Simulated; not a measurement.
# The cluster Al2N2: the relaxed shape and its frontier levels

Aim: characterise the cluster Al2N2 as a singlet: its structure, frontier levels and distribution of charge.

The runs use an electronic-structure code, Gaussian basis; RKS PBE0-D4/def2-TZVP.

Plan: a search for the lowest solution at PBE0-D4/def2-SVP; a single point at PBE0-D4/def2-TZVP.

## (1) The structure

The singlet was relaxed beforehand with PBE0-D4/def2-TZVP. At that level it is the lowest of the isomers that a small search found.

4 atoms, charge 0, spin multiplicity 1.

Atoms are counted from 1 here; the program's logs count them from 0.

Bond lengths: Al1–N3 2.004 Å, Al1–N4 2.004 Å, Al2–N3 2.004 Å, Al2–N4 2.004 Å, N3–N4 1.262 Å. Angles: N3–Al1–N4 36.7°, N3–Al2–N4 36.7°, Al1–N3–Al2 143.3°, Al1–N3–N4 71.7°, Al2–N3–N4 71.7°, Al1–N4–Al2 143.3°, Al1–N4–N3 71.6°, Al2–N4–N3 71.6°.

Bonds by kind at the end (by distance):

| bond | count | shortest (Å) | longest (Å) |
| --- | --- | --- | --- |
| Al–N | 4 | 2.004 | 2.004 |
| N–N | 1 | 1.262 | 1.262 |

## (2) Searching for the lowest solution, PBE0-D4/def2-SVP

start.molden holds the orbitals of an earlier run on this state, given as this run's starting guess.

File in.yaml:

```yaml
crystal:
  periodic: [false, false, false]
  atoms:
    - {symbol: Al, position_ang: [1.531075, -0.902149, -0.678351]}
    - {symbol: Al, position_ang: [-1.531002, 0.902275, 0.678363]}
    - {symbol: N, position_ang: [0.371658, 0.357988, 0.362703]}
    - {symbol: N, position_ang: [-0.371741, -0.358115, -0.362715]}
basis:
  gaussian: {orbitals: def2-SVP, initial_orbitals: start.molden}
hamiltonian: {xc: pbe0, dispersion: d4}
output: {orbitals: {seedname: orbitals}}
```

The run is started by

```bash
$ dft run in.yaml --threads 4 --pin off --events-out ev --progress --plain --max-ram 3916MiB
```

Output:

```text
Functional definition: PBE0
  name "PBE0"
  cite "Adamo & Barone, J. Chem. Phys. 110, 6158 (1999) doi:10.1063/1.478522"
  cite "Perdew, Burke & Ernzerhof, Phys. Rev. Lett. 77, 3865 (1996) doi:10.1103/PhysRevLett.77.3865"
  parent pbe
  parameter a = 0.25
  parameter kappa = 0.804
  parameter beta = 0.06672455060314922
  exchange = (1 - a)*pbe_x(kappa = kappa, mu = beta*pi^2/3) + a*exact_x
  correlation = pbe_c(beta = beta)
600 factors; integrals over basis functions are off by at most 1.0e-3 eV
mean field evaluation 1: about -16077.0772 eV, gradient 2.0e2 eV
mean field evaluation 2: about -16111.2866 eV, gradient 5.9e1 eV
mean field evaluation 4: about -16155.1621 eV, gradient 1.6e1 eV
mean field evaluation 8: about -16156.1986 eV, gradient 7.2e-4 eV
mean field evaluation 16: about -16156.0823 eV, gradient 4.2e-1 eV
mean field -16156.19855345 eV, -593.7293457748 hartree, gradient 1.8e-5 eV, S^2 0.000000; 1 other end points of the search recorded, 0 dependent functions left out
reference -16156.19857909 eV, -593.7293467169 hartree; 20, 20 occupied and 44, 44 virtual orbitals, 600 factors
Total energy: -16156.30679135 eV, -593.7333234439 hartree
```

Wall time 0.45 s (4 threads of INTEL XEON PLATINUM 8581C at 2.30GHz, shared host).

HOMO -6.34 eV, LUMO -2.18 eV.

## (3) Single point, PBE0-D4/def2-TZVP

Changes to in.yaml since step 2:

```diff
@@ -8,4 +8,5 @@
 basis:
-  gaussian: {orbitals: def2-SVP, initial_orbitals: start.molden}
+  gaussian: {orbitals: def2-TZVP, initial_orbitals: start.molden}
 hamiltonian: {xc: pbe0, dispersion: d4}
-output: {orbitals: {seedname: orbitals}}
+scf: {omitted_lower_state_checks: [starts]}
+output: {forces: true, orbitals: {seedname: orbitals}}
```

Launched as before.

Output:

```text
Functional definition: PBE0
  name "PBE0"
  cite "Adamo & Barone, J. Chem. Phys. 110, 6158 (1999) doi:10.1063/1.478522"
  cite "Perdew, Burke & Ernzerhof, Phys. Rev. Lett. 77, 3865 (1996) doi:10.1103/PhysRevLett.77.3865"
  parent pbe
  parameter a = 0.25
  parameter kappa = 0.804
  parameter beta = 0.06672455060314922
  exchange = (1 - a)*pbe_x(kappa = kappa, mu = beta*pi^2/3) + a*exact_x
  correlation = pbe_c(beta = beta)
these checks for a lower state are left out or cut short: starts
868 factors; their error is unknown
mean field evaluation 1: about -16161.9756 eV, gradient 1.2e2 eV
mean field evaluation 2: about -16164.2530 eV, gradient 2.3e0 eV
mean field evaluation 4: about -16164.2970 eV, gradient 3.5e-1 eV
mean field evaluation 8: about -16164.2971 eV, gradient 7.9e-6 eV
mean field -16164.29714945 eV, -594.0269636882 hartree, gradient 7.9e-6 eV, S^2 0.000000; 0 other end points of the search recorded, 0 dependent functions left out
the calculation of the forces begins
reference -16164.29717496 eV, -594.0269646256 hartree; 20, 20 occupied and 116, 116 virtual orbitals, 868 factors
Total energy: -16164.40538722 eV, -594.0309413527 hartree
Atom 0 at     1.531075    -0.902149    -0.678351 Å, force     0.009397    -0.005778    -0.004282 eV/Å
Atom 1 at    -1.531002     0.902275     0.678363 Å, force    -0.009649     0.005446     0.004157 eV/Å
Atom 2 at     0.371658     0.357988     0.362703 Å, force    -0.008797    -0.008429    -0.008644 eV/Å
Atom 3 at    -0.371741    -0.358115    -0.362715 Å, force     0.009048     0.008761     0.008769 eV/Å
Dipole moment:     0.000042     0.000039     0.000043 e Å
Checks for a lower state left out: starts
```

It took 0.8 s on 4 threads of INTEL XEON PLATINUM 8581C at 2.30GHz, shared host.

From the report: HOMO -6.33 eV, LUMO -2.21 eV.

Mulliken charges, from this run's orbitals:

| atom | value (e) |
| --- | --- |
| Al1 | 0.17 |
| Al2 | 0.17 |
| N3 | -0.17 |
| N4 | -0.17 |

Largest Mayer bond orders: N3–N4 1.57; Al1–N3 0.58; Al1–N4 0.58; Al2–N3 0.58; Al2–N4 0.58.

## (4) What came out

```
                       quantity                           value
                    point group                             D2h
                 commonest bond  Al–N, 4 of mean length 2.004 Å
HOMO, LUMO at PBE0-D4/def2-TZVP                 -6.33, -2.21 eV
```

**Reading.** No usable vibrations, so a minimum isn't proven. Whether this spin is the lowest isn't tested here.

Hardware used for the timed runs behind this: 4 threads of Intel Xeon Platinum 8581C. The machines were shared, and the program was a development build.
